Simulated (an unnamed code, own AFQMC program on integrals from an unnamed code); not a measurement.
# BN (triplet): quantum Monte Carlo beside coupled cluster at distance B1–N2 = 1.076 Å, 6-31G

How near does AFQMC come to the top of the ladder for BN (triplet)?

Computed with the unnamed code, Gaussian basis, and an in-house AFQMC program on its integrals; all values are calculated. Level: 6-31G, frozen cores.

The runs, in order: Full CI; PBE (unrestricted); CCSD(T) on UHF; r2SCAN (unrestricted); Full CI; PBE0 (unrestricted); B3LYP (unrestricted); wB97M-V (unrestricted); B2PLYP (unrestricted); Full CI (quintet); CCSDT(Q) on UHF; CCSDTQ on UHF; Phaseless AFQMC, CISD trial on UHF.

7 further runs of the same task are left out: 7 that didn't finish.

## Step 1: The system

The geometry derives from a PBE0/def2-TZVP stationary point (not a proven minimum). One bond is set to the value named and the two fragments are kept rigid.

2 atoms, charge 0, spin multiplicity 3.

Atoms are counted from 1 here; the program's logs count them from 0.

Bond lengths: B1–N2 1.076 Å.

Coordinates:

```xyz
2

B     0.0000    0.0000    0.0000
N     0.0000    0.0000    1.0760
```

## Step 2: Full CI

in.yaml reads:

```yaml
crystal:
  periodic: [false, false, false]
  atoms:
    - {symbol: B, position_ang: [0.000000, 0.000000, 0.000000]}
    - {symbol: N, position_ang: [0.000000, 0.000000, 1.076000]}
basis:
  gaussian: {orbitals: 6-31G}
magnetization: {spin_polarized: false, initial_magnetization: 2}
correlation: {method: fci, electrons: outside_noble_gas}
```

Command:

```bash
$ dft run in.yaml --threads 1 --pin off --events-out ev --progress --plain --max-ram 16896MiB --backend cuda --devices 0, --max-vram 18GiB
```

What it wrote:

```text
Functional definition: HF
  name "HF"
  cite "Fock, Z. Phys. 61, 126 (1930) doi:10.1007/BF01340294"
  parent pbe
  exchange = exact_x
  correlation = 0
402 factors; integrals over basis functions are off by at most 6.6e-8 eV
mean field evaluation 1: about -2143.4853 eV, gradient 2.1e1 eV
mean field evaluation 2: about -2143.4917 eV, gradient 2.1e1 eV
mean field evaluation 4: about -2145.3596 eV, gradient 3.9e0 eV
mean field evaluation 8: about -2145.4924 eV, gradient 6.9e-4 eV
mean field evaluation 16: about -2145.6239 eV, gradient 4.4e-6 eV
mean field evaluation 32: about -2145.4924 eV, gradient 4.8e-6 eV
mean field -2145.62391274 eV, -78.8502244370 hartree, gradient 1.3e-6 eV, S^2 2.000000; 6 other end points of the search recorded, 0 dependent functions left out
mean field evaluation 64: about -2145.5364 eV, gradient 3.6e-1 eV
mean field evaluation 96: about -2145.5425 eV, gradient 3.2e-2 eV
determinant -2145.62391274 eV, -78.8502244370 hartree, with singles and doubles -2149.27201196 eV, -78.9842896106 hartree
determinant -2145.49238366 eV, -78.8453908327 hartree, with singles and doubles -2148.75256496 eV, -78.9652002857 hartree
determinant -2145.62391274 eV, -78.8502244370 hartree, with singles and doubles -2149.27250678 eV, -78.9843077948 hartree
determinant -2145.49238366 eV, -78.8453908327 hartree, with singles and doubles -2148.75406343 eV, -78.9652553531 hartree
2 core orbitals not correlated: weight in the atoms' cores, before any rotation towards them, 1.000 or more for the frozen orbitals, at most 0.000 for the correlated occupied ones
reference -2145.62391274 eV, -78.8502244370 hartree; 5, 3 occupied and 11, 13 virtual orbitals, 402 factors
state -2149.40484117 eV, -78.9891709942 hartree
Total energy: -2149.40484117 eV, -78.9891709942 hartree
```

It took 2.6 s on 1 × NVIDIA H100 80GB HBM3 with 1 thread of AMD EPYC 7R13 (Zen 3), shared host.

From the report: 828,944 determinants, symmetry A1.

## Step 3: PBE (unrestricted)

in.yaml reads:

```yaml
crystal:
  periodic: [false, false, false]
  atoms:
    - {symbol: B, position_ang: [0.000000, 0.000000, 0.000000]}
    - {symbol: N, position_ang: [0.000000, 0.000000, 1.076000]}
basis:
  gaussian: {orbitals: 6-31G}
magnetization: {spin_polarized: true, initial_magnetization: 2}
hamiltonian: {xc: {name: PBE}}
output: {orbitals: {seedname: orbitals}}
```

Command:

```bash
$ dft run in.yaml --threads 1 --pin off --events-out ev --progress --plain --max-ram 5632MiB --backend cpu
```

What it wrote:

```text
Functional definition: PBE
  name "PBE"
  cite "Perdew, Burke & Ernzerhof, Phys. Rev. Lett. 77, 3865 (1996) doi:10.1103/PhysRevLett.77.3865"
  parent pbe
  parameter kappa = 0.804
  parameter beta = 0.06672455060314922
  exchange = pbe_x(kappa = kappa, mu = beta*pi^2/3)
  correlation = pbe_c(beta = beta)
258 factors; integrals over basis functions are off by at most 1.1e-4 eV
mean field evaluation 1: about -2148.9602 eV, gradient 3.3e1 eV
mean field evaluation 2: about -2115.8111 eV, gradient 7.7e1 eV
mean field evaluation 4: about -2153.8931 eV, gradient 8.4e0 eV
mean field evaluation 8: about -2154.3108 eV, gradient 7.5e-2 eV
mean field evaluation 16: about -2154.3108 eV, gradient 1.4e-5 eV
mean field evaluation 32: about -2153.9572 eV, gradient 2.0e-1 eV
mean field -2154.31082914 eV, -79.1694627264 hartree, gradient 1.1e-6 eV, S^2 2.001402; 4 other end points of the search recorded, 0 dependent functions left out
reference -2154.31084647 eV, -79.1694633634 hartree; 7, 5 occupied and 11, 13 virtual orbitals, 258 factors
Total energy: -2154.31084647 eV, -79.1694633634 hartree
```

It took 0.7 s on 1 thread of AMD EPYC 7R13 (Zen 3), shared host.

From the report: ⟨S²⟩ of the determinant 2.001 (pure triplet: 2.00).

## Step 4: CCSD(T) on UHF

Edit in.yaml of step 3 so:

```diff
@@ -8,3 +8,2 @@
 magnetization: {spin_polarized: true, initial_magnetization: 2}
-hamiltonian: {xc: {name: PBE}}
-output: {orbitals: {seedname: orbitals}}
+correlation: {method: ccsd_t, electrons: outside_noble_gas, hamiltonian_folder: ham}
```

Command:

```bash
$ dft run in.yaml --threads 1 --pin off --events-out ev --progress --plain --max-ram 16896MiB --backend cuda --devices 0, --max-vram 18GiB
```

What it wrote:

```text
Functional definition: HF
  name "HF"
  cite "Fock, Z. Phys. 61, 126 (1930) doi:10.1007/BF01340294"
  parent pbe
  exchange = exact_x
  correlation = 0
258 factors; integrals over basis functions are off by at most 1.1e-4 eV
mean field evaluation 1: about -2143.3453 eV, gradient 1.7e1 eV
mean field evaluation 2: about -2143.3524 eV, gradient 1.7e1 eV
mean field evaluation 4: about -2145.2205 eV, gradient 3.0e0 eV
mean field evaluation 8: about -2145.5411 eV, gradient 1.5e-1 eV
mean field evaluation 16: about -2145.5701 eV, gradient 1.7e0 eV
mean field evaluation 32: about -2145.5181 eV, gradient 6.5e-1 eV
mean field evaluation 64: about -2145.4311 eV, gradient 2.5e0 eV
mean field evaluation 96: about -2135.9247 eV, gradient 3.1e1 eV
mean field evaluation 128: about -2145.5424 eV, gradient 5.8e-3 eV
mean field evaluation 160: about -2141.5372 eV, gradient 4.1e-1 eV
mean field evaluation 192: about -2145.5144 eV, gradient 8.2e-1 eV
mean field evaluation 224: about -2145.5327 eV, gradient 4.8e-2 eV
mean field -2145.65910760 eV, -78.8515178243 hartree, gradient 1.2e-6 eV, S^2 2.002330; 8 other end points of the search recorded, 0 dependent functions left out
determinant -2145.65910760 eV, -78.8515178243 hartree, with singles and doubles -2149.27263289 eV, -78.9843124294 hartree
determinant -2145.54239478 eV, -78.8472287074 hartree, with singles and doubles -2148.75256829 eV, -78.9652004077 hartree
determinant -2145.65910760 eV, -78.8515178243 hartree, with singles and doubles -2149.27304222 eV, -78.9843274721 hartree
determinant -2145.54239478 eV, -78.8472287074 hartree, with singles and doubles -2148.75412153 eV, -78.9652574884 hartree
2 core orbitals not correlated: weight in the atoms' cores, before any rotation towards them, 1.000 or more for the frozen orbitals, at most 0.000 for the correlated occupied ones
reference -2145.65910760 eV, -78.8515178243 hartree; 5, 3 occupied and 11, 13 virtual orbitals, 258 factors
second order -3.17722755 eV of doubles, -0.00000000 eV of singles
cycle   1  -3.61393435 eV  change    2.7e-7 eV  update   2.4e-6
perturbative correction -0.10563424 eV, -0.0038819868 hartree
Total energy: -2149.37867619 eV, -78.9882094489 hartree
```

Run time: 2.1 s. Hardware: 1 × NVIDIA H100 80GB HBM3 with 1 thread of AMD EPYC 7R13 (Zen 3), shared host.

From the report: ⟨S²⟩ of the determinant 2.002 (pure triplet: 2.00); correlation -3.7196 eV; T1 0.018; largest double amplitude 0.07.

This run also writes the integrals to the folder ham.

## Step 5: r2SCAN (unrestricted)

Edit in.yaml of step 4 so:

```diff
@@ -8,2 +8,2 @@
 magnetization: {spin_polarized: true, initial_magnetization: 2}
-correlation: {method: ccsd_t, electrons: outside_noble_gas, hamiltonian_folder: ham}
+hamiltonian: {xc: {name: r2SCAN}}
```

Command:

```bash
$ dft run in.yaml --threads 1 --pin off --events-out ev --progress --plain --max-ram 5632MiB --backend cpu
```

What it wrote:

```text
Functional definition: r2SCAN
  name "r2SCAN"
  cite "Furness, Kaplan, Ning, Perdew & Sun, J. Phys. Chem. Lett. 11, 8208 (2020) doi:10.1021/acs.jpclett.0c02405"
  cite "Furness, Kaplan, Ning, Perdew & Sun, J. Phys. Chem. Lett. 11, 9248 (2020) doi:10.1021/acs.jpclett.0c03077"
  parent r2scan
  parameter k0 = 0.174
  parameter k1 = 0.065
  parameter a1 = 4.9479
  exchange = r2scan_x(k0 = k0, k1 = k1, a1 = a1)
  correlation = r2scan_c
258 factors; integrals over basis functions are off by at most 1.1e-4 eV
mean field evaluation 1: about -2151.4682 eV, gradient 3.1e1 eV
mean field evaluation 2: about -2125.2311 eV, gradient 7.0e1 eV
mean field evaluation 4: about -2155.6510 eV, gradient 2.5e0 eV
mean field evaluation 8: about -2155.6858 eV, gradient 1.6e-2 eV
mean field evaluation 16: about -2155.8056 eV, gradient 2.0e0 eV
mean field evaluation 32: about -2156.0067 eV, gradient 1.1e0 eV
mean field evaluation 64: about -2156.0222 eV, gradient 4.5e-3 eV
mean field evaluation 96: about -2156.0131 eV, gradient 6.3e-1 eV
mean field evaluation 128: about -2156.0152 eV, gradient 2.1e-1 eV
mean field -2156.01817043 eV, -79.2322063618 hartree, gradient 4.7e-6 eV, S^2 2.002976; 8 other end points of the search recorded, 0 dependent functions left out
reference -2156.01817539 eV, -79.2322065442 hartree; 7, 5 occupied and 11, 13 virtual orbitals, 258 factors
Total energy: -2156.01817539 eV, -79.2322065442 hartree
```

Run time: 4 s. Hardware: 1 thread of AMD EPYC 7R13 (Zen 3), shared host.

From the report: ⟨S²⟩ of the determinant 2.003 (pure triplet: 2.00).

## Step 6: Full CI

in.yaml reads:

```yaml
hamiltonian:
  integrals:
    folder: ../ham
correlation: {method: fci}
```

Command:

```bash
$ dft run in.yaml --threads 1 --pin off --events-out ev --progress --plain --max-ram 16896MiB --backend cuda --devices 0, --max-vram 18GiB
```

What it wrote:

```text
Functional definition: HF
  name "HF"
  cite "Fock, Z. Phys. 61, 126 (1930) doi:10.1007/BF01340294"
  parent pbe
  exchange = exact_x
  correlation = 0
reference -2145.65910760 eV, -78.8515178243 hartree; 5, 3 occupied and 11, 13 virtual orbitals, 258 factors
state -2149.40508643 eV, -78.9891800072 hartree
Total energy: -2149.40508643 eV, -78.9891800072 hartree
```

Run time: 3.1 s. Hardware: 1 × NVIDIA H100 80GB HBM3 with 1 thread of AMD EPYC 7R13 (Zen 3), shared host.

From the report: 610,080 determinants.

## Step 7: PBE0 (unrestricted)

in.yaml reads:

```yaml
crystal:
  periodic: [false, false, false]
  atoms:
    - {symbol: B, position_ang: [0.000000, 0.000000, 0.000000]}
    - {symbol: N, position_ang: [0.000000, 0.000000, 1.076000]}
basis:
  gaussian: {orbitals: 6-31G}
magnetization: {spin_polarized: true, initial_magnetization: 2}
hamiltonian: {xc: {name: PBE0}}
output: {orbitals: {seedname: orbitals}}
```

Command:

```bash
$ dft run in.yaml --threads 1 --pin off --events-out ev --progress --plain --max-ram 5632MiB --backend cpu
```

What it wrote:

```text
Functional definition: PBE0
  name "PBE0"
  cite "Adamo & Barone, J. Chem. Phys. 110, 6158 (1999) doi:10.1063/1.478522"
  cite "Perdew, Burke & Ernzerhof, Phys. Rev. Lett. 77, 3865 (1996) doi:10.1103/PhysRevLett.77.3865"
  parent pbe
  parameter a = 0.25
  parameter kappa = 0.804
  parameter beta = 0.06672455060314922
  exchange = (1 - a)*pbe_x(kappa = kappa, mu = beta*pi^2/3) + a*exact_x
  correlation = pbe_c(beta = beta)
258 factors; integrals over basis functions are off by at most 1.1e-4 eV
mean field evaluation 1: about -2150.5553 eV, gradient 2.8e1 eV
mean field evaluation 2: about -2135.6282 eV, gradient 5.8e1 eV
mean field evaluation 4: about -2154.1761 eV, gradient 1.4e0 eV
mean field evaluation 8: about -2154.1963 eV, gradient 1.2e-2 eV
mean field evaluation 16: about -2154.3942 eV, gradient 1.7e0 eV
mean field evaluation 32: about -2154.5107 eV, gradient 2.3e-5 eV
mean field -2154.51071683 eV, -79.1768084639 hartree, gradient 2.5e-6 eV, S^2 2.001400; 2 other end points of the search recorded, 0 dependent functions left out
reference -2154.51072990 eV, -79.1768089440 hartree; 7, 5 occupied and 11, 13 virtual orbitals, 258 factors
Total energy: -2154.51072990 eV, -79.1768089440 hartree
```

Wall time 0.61 s (1 thread of AMD EPYC 7R13 (Zen 3), shared host).

From the report: ⟨S²⟩ of the determinant 2.001 (pure triplet: 2.00).

## Step 8: B3LYP (unrestricted)

Edit in.yaml of step 7 so:

```diff
@@ -8,3 +8,2 @@
 magnetization: {spin_polarized: true, initial_magnetization: 2}
-hamiltonian: {xc: {name: PBE0}}
-output: {orbitals: {seedname: orbitals}}
+hamiltonian: {xc: {name: B3LYP}}
```

Same command.

What it wrote:

```text
Functional definition: B3LYP
  name "B3LYP"
  cite "Stephens, Devlin, Chabalowski & Frisch, J. Phys. Chem. 98, 11623 (1994) doi:10.1021/j100096a001"
  cite "Becke, Phys. Rev. A 38, 3098 (1988) doi:10.1103/PhysRevA.38.3098"
  cite "Lee, Yang & Parr, Phys. Rev. B 37, 785 (1988) doi:10.1103/PhysRevB.37.785"
  cite "Vosko, Wilk & Nusair, Can. J. Phys. 58, 1200 (1980) doi:10.1139/p80-159"
  parameter a0 = 0.2
  parameter ax = 0.72
  parameter ac = 0.81
  exchange = (1 - a0 - ax)*slater_x + ax*b88_x + a0*exact_x
  correlation = (1 - ac)*vwn_rpa_c + ac*lyp_c
258 factors; integrals over basis functions are off by at most 1.1e-4 eV
mean field evaluation 1: about -2152.8066 eV, gradient 3.1e1 eV
mean field evaluation 2: about -2131.4331 eV, gradient 6.6e1 eV
mean field evaluation 4: about -2157.0062 eV, gradient 2.2e0 eV
mean field evaluation 8: about -2157.0348 eV, gradient 1.0e-2 eV
mean field evaluation 16: about -2157.2183 eV, gradient 1.6e0 eV
mean field evaluation 32: about -2157.3158 eV, gradient 5.7e-6 eV
mean field -2157.31581626 eV, -79.2798939662 hartree, gradient 1.0e-7 eV, S^2 2.000963; 2 other end points of the search recorded, 0 dependent functions left out
reference -2157.31594802 eV, -79.2798988083 hartree; 7, 5 occupied and 11, 13 virtual orbitals, 258 factors
Total energy: -2157.31594802 eV, -79.2798988083 hartree
```

It took 0.7 s on 1 thread of AMD EPYC 7R13 (Zen 3), shared host.

From the report: ⟨S²⟩ of the determinant 2.001 (pure triplet: 2.00).

## Step 9: wB97M-V (unrestricted)

Edit in.yaml of step 8 so:

```diff
@@ -8,2 +8,3 @@
 magnetization: {spin_polarized: true, initial_magnetization: 2}
-hamiltonian: {xc: {name: B3LYP}}
+hamiltonian: {xc: {name: wB97M-V}}
+output: {orbitals: {seedname: orbitals}}
```

Same command.

What it wrote:

```text
Functional definition: wB97M-V
  name "wB97M-V"
  cite "Mardirossian & Head-Gordon, J. Chem. Phys. 144, 214110 (2016) doi:10.1063/1.4952647"
  cite "Becke, J. Chem. Phys. 107, 8554 (1997) doi:10.1063/1.475007"
  cite "Vydrov & Van Voorhis, J. Chem. Phys. 133, 244103 (2010) doi:10.1063/1.3521275"
  # Of w^i u^j: cxij and so on, Table III.
  parameter omega = 0.3/bohr
  parameter cx = 0.15
  parameter cx01 = 1.007
  parameter cx10 = 0.259
  parameter css00 = 0.443
  parameter css04 = -1.437
  parameter css10 = -4.535
  parameter css20 = -3.390
  parameter css43 = 4.278
  parameter cos00 = 1.000
  parameter cos10 = 1.358
  parameter cos20 = 2.924
  parameter cos21 = -8.812
  parameter cos60 = -1.390
  parameter cos61 = 9.142
  parameter b = 6.0
  parameter c = 0.01
  gx(w, u) = 1 - cx + cx01*u + cx10*w
  gss(w, u) = css00 + css04*u^4 + css10*w + css20*w^2 + css43*w^4*u^3
  gos(w, u) = cos00 + cos10*w + (cos20 + cos21*u)*w^2 + (cos60 + cos61*u)*w^6
  exchange = spin_sum(e_x_unif_sr(omega)*gx(b97_w, b97_u_x)) + cx*exact_x_sr(omega) + exact_x_lr(omega)
  correlation = spin_sum(e_c_pw_mod_same_spin*gss(b97_w, b97_u_same))
      + integral(e_c_pw_mod_opposite_spin*gos(b97_w_opposite, b97_u_opposite)) + vv10(b, c)
258 factors; integrals over basis functions are off by at most 1.1e-4 eV
78 factors; integrals over basis functions are off by at most 6.0e-6 eV
mean field evaluation 1: about -2153.0115 eV, gradient 2.5e1 eV
mean field evaluation 2: about -2152.4074 eV, gradient 2.9e1 eV
mean field evaluation 4: about -2156.1588 eV, gradient 7.8e-1 eV
mean field evaluation 8: about -2156.1915 eV, gradient 1.0e-2 eV
mean field evaluation 16: about -2156.2192 eV, gradient 7.7e-1 eV
mean field evaluation 32: about -2156.4127 eV, gradient 4.7e-5 eV
mean field -2156.41267884 eV, -79.2467042785 hartree, gradient 1.0e-6 eV, S^2 2.000907; 2 other end points of the search recorded, 0 dependent functions left out
reference -2156.41269731 eV, -79.2467049570 hartree; 7, 5 occupied and 11, 13 virtual orbitals, 258 factors
Total energy: -2156.41269731 eV, -79.2467049570 hartree
```

Wall time 3.2 s (1 thread of AMD EPYC 7R13 (Zen 3), shared host).

From the report: ⟨S²⟩ of the determinant 2.001 (pure triplet: 2.00).

## Step 10: B2PLYP (unrestricted)

Edit in.yaml of step 9 so:

```diff
@@ -8,3 +8,3 @@
 magnetization: {spin_polarized: true, initial_magnetization: 2}
-hamiltonian: {xc: {name: wB97M-V}}
-output: {orbitals: {seedname: orbitals}}
+hamiltonian: {xc: {name: B2PLYP}}
+correlation: {electrons: outside_noble_gas}
```

Launched as before.

What it wrote:

```text
Functional definition: B2PLYP
  name "B2PLYP"
  cite "Grimme, J. Chem. Phys. 124, 034108 (2006) doi:10.1063/1.2148954"
  cite "Becke, Phys. Rev. A 38, 3098 (1988) doi:10.1103/PhysRevA.38.3098"
  cite "Lee, Yang & Parr, Phys. Rev. B 37, 785 (1988) doi:10.1103/PhysRevB.37.785"
  parameter a = 0.53
  parameter c = 0.27
  exchange = (1 - a)*b88_x + a*exact_x
  correlation = (1 - c)*lyp_c + c*(mp2_os + mp2_ss)
258 factors; integrals over basis functions are off by at most 1.1e-4 eV
mean field evaluation 1: about -2150.3873 eV, gradient 2.4e1 eV
mean field evaluation 2: about -2150.3906 eV, gradient 2.4e1 eV
mean field evaluation 4: about -2153.1366 eV, gradient 2.0e0 eV
mean field evaluation 8: about -2153.2262 eV, gradient 8.7e-2 eV
mean field evaluation 16: about -2153.2264 eV, gradient 2.4e-5 eV
mean field evaluation 32: about -2153.4522 eV, gradient 1.5e-6 eV
mean field -2153.45224147 eV, -79.1379102118 hartree, gradient 1.4e-6 eV, S^2 2.001291; 5 other end points of the search recorded, 0 dependent functions left out
2 core orbitals not correlated: weight in the atoms' cores, before any rotation towards them, 1.000 or more for the frozen orbitals, at most 0.000 for the correlated occupied ones
reference -2153.45232606 eV, -79.1379133204 hartree; 5, 3 occupied and 11, 13 virtual orbitals, 258 factors
second order -4.08785780 eV of doubles, -0.00000000 eV of singles
Total energy: -2154.55604767 eV, -79.1784743414 hartree
```

Run time: 1 s. Hardware: 1 thread of AMD EPYC 7R13 (Zen 3), shared host.

From the report: ⟨S²⟩ of the determinant 2.001 (pure triplet: 2.00).

## Step 11: Full CI (quintet)

in.yaml reads:

```yaml
crystal:
  periodic: [false, false, false]
  atoms:
    - {symbol: B, position_ang: [0.000000, 0.000000, 0.000000]}
    - {symbol: N, position_ang: [0.000000, 0.000000, 1.076000]}
basis:
  gaussian: {orbitals: 6-31G}
magnetization: {spin_polarized: false, initial_magnetization: 4}
correlation: {method: fci, electrons: outside_noble_gas}
```

Command:

```bash
$ dft run in.yaml --threads 1 --pin off --events-out ev --progress --plain --max-ram 16896MiB --backend cuda --devices 0, --max-vram 18GiB
```

What it wrote:

```text
Functional definition: HF
  name "HF"
  cite "Fock, Z. Phys. 61, 126 (1930) doi:10.1007/BF01340294"
  parent pbe
  exchange = exact_x
  correlation = 0
402 factors; integrals over basis functions are off by at most 6.6e-8 eV
mean field evaluation 1: about -2137.4171 eV, gradient 1.2e1 eV
mean field evaluation 2: about -2137.4224 eV, gradient 1.2e1 eV
mean field evaluation 4: about -2139.1344 eV, gradient 1.6e0 eV
mean field evaluation 8: about -2139.1557 eV, gradient 8.7e-5 eV
mean field evaluation 16: about -2139.2300 eV, gradient 1.7e0 eV
mean field evaluation 32: about -2139.3755 eV, gradient 8.7e-5 eV
mean field evaluation 64: about -2139.1429 eV, gradient 4.1e-1 eV
mean field evaluation 96: about -2139.1557 eV, gradient 4.8e-2 eV
mean field evaluation 128: about -2138.6633 eV, gradient 3.2e-6 eV
mean field -2139.37552196 eV, -78.6206003114 hartree, gradient 2.2e-6 eV, S^2 6.000000; 16 other end points of the search recorded, 0 dependent functions left out
mean field evaluation 160: about -2139.2474 eV, gradient 5.9e-1 eV
mean field evaluation 192: about -2139.2313 eV, gradient 8.1e-3 eV
mean field evaluation 224: about -2138.7248 eV, gradient 4.6e-1 eV
determinant -2139.37552196 eV, -78.6206003114 hartree, with singles and doubles -2141.73217069 eV, -78.7072055546 hartree
determinant -2139.15570307 eV, -78.6125221159 hartree, with singles and doubles -2141.13721763 eV, -78.6853414329 hartree
determinant -2138.66327316 eV, -78.5944256505 hartree, with singles and doubles -2140.79366996 eV, -78.6727162891 hartree
2 core orbitals not correlated: weight in the atoms' cores, before any rotation towards them, 1.000 or more for the frozen orbitals, at most 0.000 for the correlated occupied ones
reference -2139.37552196 eV, -78.6206003114 hartree; 6, 2 occupied and 10, 14 virtual orbitals, 402 factors
state -2142.16002811 eV, -78.7229290247 hartree
Total energy: -2142.16002811 eV, -78.7229290247 hartree
```

Wall time 8 s (1 × NVIDIA H100 80GB HBM3 with 1 thread of AMD EPYC 7R13 (Zen 3), shared host).

From the report: 239,296 determinants, symmetry A1.

(Part 1 of 2 ends here.)
